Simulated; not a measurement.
**Ionisation of C²⁺: one atom, several choices of exchange strength α**

How much does the choice of exchange strength α matter for taking an electron from C²⁺? Both C²⁺ ([He] 2s2) and C³⁺ ([He] 2s1) are run for each choice.

The numbers are computed with a radial shooting solver on a logarithmic mesh, Libxc functionals (scalar-relativistic Kohn-Sham, spin-unpolarised, spherical densities, point nucleus), except any that are marked as measured or tabulated.

### 1 Starting point

| Quantity | Value |
| --- | --- |
| element | carbon (Z = 6) |
| charge | +2 |
| electrons | 4 |
| configuration | [He] 2s2 |
| ion | C³⁺, [He] 2s1 |
| choices | α = 0.667; α = 0.727; α = 0.748; α = 0.779; α = 0.833; α = 1.016; α = 1.027 |

Outer shells as boxes (Hund's rule):

C²⁺
```
[He] core
2s [↑↓]
```

C³⁺
```
[He] core
2s [↑ ]
```

### 2 α = 0.667: C²⁺

Settings of this run:

```text
Z 6
configuration [He] 2s2
relativity scalar-relativistic
functional xalpha 0.667
spin unpolarised
nucleus point
c 137.035999084
```

### 3 α = 0.667: C³⁺

Settings, as their differences from step 2:

```diff
@@ -1,3 +1,3 @@
 Z 6
-configuration [He] 2s2
+configuration [He] 2s1
 relativity scalar-relativistic
```

### 4 α = 0.727: C²⁺

Settings of this run:

```text
Z 6
configuration [He] 2s2
relativity scalar-relativistic
functional xalpha 0.727
spin unpolarised
nucleus point
c 137.035999084
```

### 5 α = 0.727: C³⁺

Settings, as their differences from step 4:

```diff
@@ -1,3 +1,3 @@
 Z 6
-configuration [He] 2s2
+configuration [He] 2s1
 relativity scalar-relativistic
```

### 6 α = 0.748: C²⁺

Settings of this run:

```text
Z 6
configuration [He] 2s2
relativity scalar-relativistic
functional xalpha 0.748
spin unpolarised
nucleus point
c 137.035999084
```

### 7 α = 0.748: C³⁺

Settings, as their differences from step 6:

```diff
@@ -1,3 +1,3 @@
 Z 6
-configuration [He] 2s2
+configuration [He] 2s1
 relativity scalar-relativistic
```

### 8 α = 0.779: C²⁺

Settings of this run:

```text
Z 6
configuration [He] 2s2
relativity scalar-relativistic
functional xalpha 0.779
spin unpolarised
nucleus point
c 137.035999084
```

### 9 α = 0.779: C³⁺

Settings, as their differences from step 8:

```diff
@@ -1,3 +1,3 @@
 Z 6
-configuration [He] 2s2
+configuration [He] 2s1
 relativity scalar-relativistic
```

### 10 α = 0.833: C²⁺

Settings of this run:

```text
Z 6
configuration [He] 2s2
relativity scalar-relativistic
functional xalpha 0.833
spin unpolarised
nucleus point
c 137.035999084
```

### 11 α = 0.833: C³⁺

Settings, as their differences from step 10:

```diff
@@ -1,3 +1,3 @@
 Z 6
-configuration [He] 2s2
+configuration [He] 2s1
 relativity scalar-relativistic
```

### 12 α = 1.016: C²⁺

Settings of this run:

```text
Z 6
configuration [He] 2s2
relativity scalar-relativistic
functional xalpha 1.016
spin unpolarised
nucleus point
c 137.035999084
```

### 13 α = 1.016: C³⁺

Settings, as their differences from step 12:

```diff
@@ -1,3 +1,3 @@
 Z 6
-configuration [He] 2s2
+configuration [He] 2s1
 relativity scalar-relativistic
```

### 14 α = 1.027: C²⁺

Settings of this run:

```text
Z 6
configuration [He] 2s2
relativity scalar-relativistic
functional xalpha 1.027
spin unpolarised
nucleus point
c 137.035999084
```

### 15 α = 1.027: C³⁺

Settings, as their differences from step 14:

```diff
@@ -1,3 +1,3 @@
 Z 6
-configuration [He] 2s2
+configuration [He] 2s1
 relativity scalar-relativistic
```

Before running it: what results should come out? Wanted: for each run, exchange strength α; E(C²⁺); Δ-SCF; −ε(HOMO); <r> HOMO; error.

**Answer**, as computed:

| exchange strength α | E(C²⁺) (hartree) | Δ-SCF (eV) | −ε(HOMO) (eV) | <r> HOMO (bohr) | error (eV) |
| --- | --- | --- | --- | --- | --- |
| α = 0.667 | -35.87390 | 46.529 | 38.725 | 1.375 | -1.36 |
| α = 0.727 | -36.21021 | 47.488 | 39.687 | 1.362 | -0.40 |
| α = 0.748 | -36.32836 | 47.826 | 40.027 | 1.358 | -0.06 |
| α = 0.779 | -36.50319 | 48.328 | 40.531 | 1.352 | +0.44 |
| α = 0.833 | -36.80893 | 49.207 | 41.417 | 1.341 | +1.32 |
| α = 1.016 | -37.85628 | 52.249 | 44.489 | 1.306 | +4.36 |
| α = 1.027 | -37.91978 | 52.435 | 44.677 | 1.304 | +4.55 |

The NIST Atomic Spectra Database lists 47.888 eV (measured). Nearest is α = 0.748 (-0.06 eV off), farthest α = 1.027 (+4.55 eV). The ionisation energies span 5.91 eV, the total energies of C²⁺ 55.7 eV: most of the change in the total cancels in the difference. α = 2/3 is LDA exchange; there is no correlation term. The tabulated value is met near α = 0.75. Spin polarisation and multiplet splitting are left out, so open shells lie too high by an amount that depends on their filling.

**Sources of the measured values.**

From NIST Atomic Spectra Database: ionisation energy of C²⁺ 47.8878 eV.

Time and hardware: 14 timed runs behind this took 0.03 to 0.06 s of wall time each (median 0.04 s), on one thread (processor not recorded).
